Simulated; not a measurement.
# AlSiH (triplet): one geometry, many settings at distance Si1–Al2 = 6.404 Å

Aim: run AlSiH (triplet) at one geometry under a spread of methods and options, and see what each costs and gives.

The runs use an electronic-structure code, Gaussian basis; the settings change from run to run.

17 further runs of the same task are left out: 13 that didn't finish, 4 set aside as unsound or not needed.

**1. The system**

The geometry derives from a PBE0/def2-TZVP stationary point (not a proven minimum). One bond is set to the value named and the two fragments are kept rigid.

3 atoms, charge 0, spin multiplicity 3.

Atoms are counted from 1 here; the program's logs count them from 0.

Bond lengths: Al2–H3 1.599 Å.

**2. HF/aug-cc-pVDZ**

The input, in.yaml:

```yaml
crystal:
  periodic: [false, false, false]
  atoms:
    - {symbol: Si, position_ang: [0.000000, 0.000000, 4.802289]}
    - {symbol: Al, position_ang: [0.000000, 0.000000, -1.601711]}
    - {symbol: H, position_ang: [0.000000, 0.000000, -3.200577]}
basis:
  gaussian: {orbitals: aug-cc-pVDZ}
magnetization: {spin_polarized: true, initial_magnetization: 2}
hamiltonian: {xc: hf, pseudopotentials: {relativity: scalar}}
output: {orbitals: {seedname: orbitals}}
```

Command:

```console
> dft run in.yaml --threads 1 --pin off --events-out ev --progress --plain --max-ram 2393MiB
```

Output:

```text
Functional definition: HF
  name "HF"
  cite "Fock, Z. Phys. 61, 126 (1930) doi:10.1007/BF01340294"
  parent pbe
  exchange = exact_x
  correlation = 0
636 factors; integrals over basis functions are off by at most 6.7e-4 eV
mean field evaluation 1: about -14482.3941 eV, gradient 6.1e0 eV
mean field evaluation 2: about -14482.3941 eV, gradient 6.1e0 eV
mean field evaluation 4: about -14483.0489 eV, gradient 5.0e-1 eV
mean field evaluation 8: about -14483.0555 eV, gradient 1.1e-3 eV
mean field evaluation 16: about -14483.0546 eV, gradient 4.2e-1 eV
mean field evaluation 32: about -14483.0874 eV, gradient 1.0e-2 eV
mean field evaluation 64: about -14483.0557 eV, gradient 7.4e-3 eV
mean field evaluation 96: about -14483.0801 eV, gradient 1.7e-2 eV
mean field evaluation 128: about -14483.0704 eV, gradient 3.1e-1 eV
mean field evaluation 160: about -14483.0709 eV, gradient 5.2e-2 eV
mean field evaluation 192: about -14483.0739 eV, gradient 2.8e-6 eV
mean field evaluation 224: about -14481.5827 eV, gradient 3.5e-2 eV
mean field -14483.08736638 eV, -532.2436437254 hartree, gradient 4.7e-6 eV, S^2 2.179077; 10 other end points of the search recorded, 0 dependent functions left out
reference -14483.08736638 eV, -532.2436437254 hartree; 15, 13 occupied and 48, 50 virtual orbitals, 636 factors
Total energy: -14483.08736638 eV, -532.2436437254 hartree
Relativity: scalar
```

It took 5.5 s on 1 thread of Arm Neoverse V1, shared host.

From the report: ⟨S²⟩ of the determinant 2.179 (pure triplet: 2.00).

**3. CCSDT(Q) on UHF/6-31G**

Edit in.yaml of step 2 so:

```diff
@@ -7,5 +7,5 @@
 basis:
-  gaussian: {orbitals: aug-cc-pVDZ}
+  gaussian: {orbitals: 6-31G}
 magnetization: {spin_polarized: true, initial_magnetization: 2}
-hamiltonian: {xc: hf, pseudopotentials: {relativity: scalar}}
-output: {orbitals: {seedname: orbitals}}
+correlation: {method: ccsdt_q, electrons: valence}
+output: {forces: true}
```

Same command.

Output, shortened:

```text
Functional definition: HF
  name "HF"
  cite "Fock, Z. Phys. 61, 126 (1930) doi:10.1007/BF01340294"
  parent pbe
[...]
529 factors; integrals over basis functions are off by at most 7.5e-8 eV
[...]
mean field -14456.16099161 eV, -531.2541177037 hartree, gradient 2.3e-6 eV, S^2 2.033905; 28 other end points of the search recorded, 0 dependent functions left out
determinant -14456.16099161 eV, -531.2541177037 hartree, with singles and doubles -14458.03158382 eV, -531.3228606996 hartree
determinant -14456.13779762 eV, -531.2532653405 hartree, with singles and doubles -14458.01063450 eV, -531.3220908262 hartree
determinant -14456.13772947 eV, -531.2532628359 hartree, with singles and doubles -14458.01067697 eV, -531.3220923872 hartree
determinant -14456.13645858 eV, -531.2532161318 hartree, with singles and doubles -14458.01508449 eV, -531.3222543605 hartree
[...]
10 core orbitals not correlated: weight in the atoms' cores, before any rotation towards them, 1.000 or more for the frozen orbitals, at most 0.000 for the correlated occupied ones
reference -14456.16046844 eV, -531.2540984778 hartree; 5, 3 occupied and 13, 15 virtual orbitals, 529 factors
second order -1.17909199 eV of doubles, -0.00000000 eV of singles
cycle   1  -1.58930736 eV  change   -4.1e-1 eV  update   7.5e-2
[...]
cycle  18  -1.88919313 eV  change   -2.4e-7 eV  update   7.4e-7
perturbative correction -0.00103844 eV, -0.0000381621 hartree
[...]
Total energy: -14458.05070001 eV, -531.3235632068 hartree
Atom 0 at     0.000000     0.000000     4.802289 Å, force     0.000000     0.000000    -0.013218 eV/Å
Atom 1 at     0.000000     0.000000    -1.601711 Å, force     0.000000    -0.000000     1.333324 eV/Å
Atom 2 at     0.000000     0.000000    -3.200577 Å, force    -0.000000     0.000000    -1.320106 eV/Å
Dipole moment:    -0.000000     0.000000    -0.089279 e Å
```

It took 14 s on 1 thread of Arm Neoverse V1, shared host.

From the report: ⟨S²⟩ of the determinant 2.000 (pure triplet: 2.00); correlation -1.8902 eV; T1 0.011; largest double amplitude 0.11.

**4. HF/def2-mTZVP**

Edit in.yaml of step 3 so:

```diff
@@ -7,5 +7,6 @@
 basis:
-  gaussian: {orbitals: 6-31G}
+  gaussian: {orbitals: def2-mTZVP}
 magnetization: {spin_polarized: true, initial_magnetization: 2}
-correlation: {method: ccsdt_q, electrons: valence}
-output: {forces: true}
+hamiltonian: {xc: hf}
+scf: {lower_state_search: off}
+output: {orbitals: {seedname: orbitals}}
```

Launched as before.

Output:

```text
Functional definition: HF
  name "HF"
  cite "Fock, Z. Phys. 61, 126 (1930) doi:10.1007/BF01340294"
  parent pbe
  exchange = exact_x
  correlation = 0
these checks for a lower state are left out or cut short: stability, starts, cluster_reference, orbital_swaps, neighbouring_geometries, increment
410 factors; integrals over basis functions are off by at most 6.6e-4 eV
mean field evaluation 1: about -14456.8741 eV, gradient 5.8e0 eV
mean field evaluation 2: about -14456.9335 eV, gradient 6.0e0 eV
mean field evaluation 4: about -14457.4359 eV, gradient 4.3e-1 eV
mean field evaluation 8: about -14457.4429 eV, gradient 1.7e-3 eV
mean field -14457.44287465 eV, -531.3012260365 hartree, gradient 4.9e-6 eV, S^2 2.004841; 0 other end points of the search recorded, 0 dependent functions left out
reference -14457.44287465 eV, -531.3012260365 hartree; 15, 13 occupied and 32, 34 virtual orbitals, 410 factors
Total energy: -14457.44287465 eV, -531.3012260365 hartree
Checks for a lower state left out: stability, starts, cluster_reference, orbital_swaps, neighbouring_geometries, increment
```

Run time: 0.24 s. Hardware: 1 thread of Arm Neoverse V1, shared host.

From the report: ⟨S²⟩ of the determinant 2.005 (pure triplet: 2.00).

**5. MRCISD+Q(2,3)/cc-pVDZ**

The input, in.yaml:

```yaml
crystal:
  periodic: [false, false, false]
  atoms:
    - {symbol: Si, position_ang: [0.000000, 0.000000, 4.802289]}
    - {symbol: Al, position_ang: [0.000000, 0.000000, -1.601711]}
    - {symbol: H, position_ang: [0.000000, 0.000000, -3.200577]}
basis:
  gaussian: {orbitals: cc-pVDZ}
magnetization: {spin_polarized: false, initial_magnetization: 2}
correlation: {method: fic_mrcisd_q, electrons: valence, active_space: {window: {electrons: 2, orbitals: 3}}}
```

Same command.

Output, shortened:

```text
Functional definition: HF
  name "HF"
  cite "Fock, Z. Phys. 61, 126 (1930) doi:10.1007/BF01340294"
  parent pbe
[...]
409 factors; integrals over basis functions are off by at most 1.1e-3 eV
[...]
mean field -14457.41288024 eV, -531.3001237623 hartree, gradient 1.2e-6 eV, S^2 2.000000; 7 other end points of the search recorded, 0 dependent functions left out
reference -14457.41288024 eV, -531.3001237623 hartree; 15, 13 occupied and 26, 28 virtual orbitals, 409 factors
state -14457.41288024 eV, -531.3001237623 hartree
contracted CI cycle   1: correlation 0.00000000 eV, 0.0000000000 hartree, residual 1.13e1 eV
contracted CI cycle   2: correlation -3.43450715 eV, -0.1262158098 hartree, residual 1.64e0 eV
contracted CI cycle   3: correlation -3.53122966 eV, -0.1297702963 hartree, residual 5.24e-1 eV
contracted CI cycle   4: correlation -3.53966862 eV, -0.1300804224 hartree, residual 1.52e-1 eV
[...]
contracted CI cycle  13: correlation -3.29224397 eV, -0.1209877342 hartree, residual 3.69e-3 eV
contracted CI cycle  14: correlation -3.29224439 eV, -0.1209877499 hartree, residual 1.45e-3 eV
contracted CI cycle  15: correlation -3.29224449 eV, -0.1209877533 hartree, residual 7.73e-4 eV
contracted CI cycle  16: correlation -3.29224456 eV, -0.1209877561 hartree, residual 1.31e-3 eV
contracted CI cycle  17: correlation -3.29224487 eV, -0.1209877675 hartree, residual 2.44e-3 eV
contracted CI cycle  18: correlation -3.29224520 eV, -0.1209877794 hartree, residual 1.43e-3 eV
contracted CI cycle  19: correlation -3.29224525 eV, -0.1209877815 hartree, residual 4.50e-4 eV
state -14454.60228186 eV, -531.1968361768 hartree; corrected -14458.39352625 eV, -531.3361618384 hartree
state -14457.41288024 eV, -531.3001237623 hartree; corrected -14461.40263648 eV, -531.4467445999 hartree
WARN: 1 active orbitals are nearly empty or full. The corrections depend on them more than the energy does, and are more stable in an active space without them
Total energy: -14461.40263648 eV, -531.4467445999 hartree
```

Wall time 3.1 s (1 thread of Arm Neoverse V1, shared host).

From the report: 2 determinants; active occupations 1.00, 1.00, 0.00. The report marks this result as in doubt.

**6. CCSDT(Q)/B/6-31G**

The input, in.yaml:

```yaml
crystal:
  periodic: [false, false, false]
  atoms:
    - {symbol: Si, position_ang: [0.000000, 0.000000, 4.802289]}
    - {symbol: Al, position_ang: [0.000000, 0.000000, -1.601711]}
    - {symbol: H, position_ang: [0.000000, 0.000000, -3.200577]}
basis:
  gaussian: {orbitals: 6-31G}
magnetization: {spin_polarized: true, initial_magnetization: 2}
hamiltonian: {xc: {name: B3LYP}}
correlation: {method: ccsdt_q_b, electrons: outside_noble_gas}
```

The command is unchanged.

Output, shortened:

```text
Functional definition: B3LYP
  name "B3LYP"
  cite "Stephens, Devlin, Chabalowski & Frisch, J. Phys. Chem. 98, 11623 (1994) doi:10.1021/j100096a001"
  cite "Becke, Phys. Rev. A 38, 3098 (1988) doi:10.1103/PhysRevA.38.3098"
  cite "Lee, Yang & Parr, Phys. Rev. B 37, 785 (1988) doi:10.1103/PhysRevB.37.785"
  cite "Vosko, Wilk & Nusair, Can. J. Phys. 58, 1200 (1980) doi:10.1139/p80-159"
[...]
529 factors; integrals over basis functions are off by at most 7.5e-8 eV
[...]
mean field -14485.75192905 eV, -532.3415645972 hartree, gradient 8.9e-9 eV, S^2 2.000108; 11 other end points of the search recorded, 0 dependent functions left out
10 core orbitals not correlated: weight in the atoms' cores, before any rotation towards them, 1.000 or more for the frozen orbitals, at most 0.000 for the correlated occupied ones
reference -14455.99685463 eV, -531.2480857809 hartree; 5, 3 occupied and 13, 15 virtual orbitals, 529 factors
second order -1.22074750 eV of doubles, -0.06954844 eV of singles
cycle   1  -1.69710331 eV  change   -4.1e-1 eV  update   7.4e-2
[...]
cycle  19  -1.97743212 eV  change    5.0e-8 eV  update   6.1e-7
perturbative correction -0.00098727 eV, -0.0000362815 hartree
Total energy: -14457.97527401 eV, -531.3207913523 hartree
```

It took 8.5 s on 1 thread of Arm Neoverse V1, shared host.

From the report: ⟨S²⟩ of the determinant 2.000 (pure triplet: 2.00); correlation -1.9784 eV; T1 0.014; largest double amplitude 0.11. The orbitals are Kohn-Sham ones, so correlation energy and T1 don't compare with those on Hartree-Fock orbitals.

**7. The runs in one table**

Where basis and cores are those of an earlier FCI/6-31G run (-14458.0511 eV), and the state is the same kind, the miss against it is given. † marks a result that the program doubts.

| level | correlated | functions | energy (eV) | from FCI (meV) | time |
| --- | --- | --- | --- | --- | --- |
| HF/aug-cc-pVDZ (relativity set) |  | 63 | -14483.0874 |  | 5.5 s |
| CCSDT(Q) on UHF/6-31G | valence | 28 | -14458.0507 | 0.4 | 14 s |
| HF/def2-mTZVP |  | 47 | -14457.4429 |  | 0.24 s |
| MRCISD+Q(2,3)/cc-pVDZ † | valence | 41 | -14461.4026 |  | 3.1 s |
| CCSDT(Q)/B/6-31G (on B3LYP orbitals) | outside noble gas | 28 | -14457.9753 | 75.8 | 8.5 s |

**8. What came out**

| quantity | value |
| --- | --- |
| runs | 5 |
| quickest | HF/def2-mTZVP, 0.24 s |
| slowest | CCSDT(Q) on UHF/6-31G, 14 s |

Total energies in different bases, with other cores or another treatment of relativity can't be set against each other. CCSDT(Q) on UHF/6-31G took 58 times as long as HF/def2-mTZVP; the jobs differ in more than the method. Among the correlated runs with a miss given, it spans +0 to +76 meV. Cores frozen from Kohn-Sham orbitals shift the total energy.
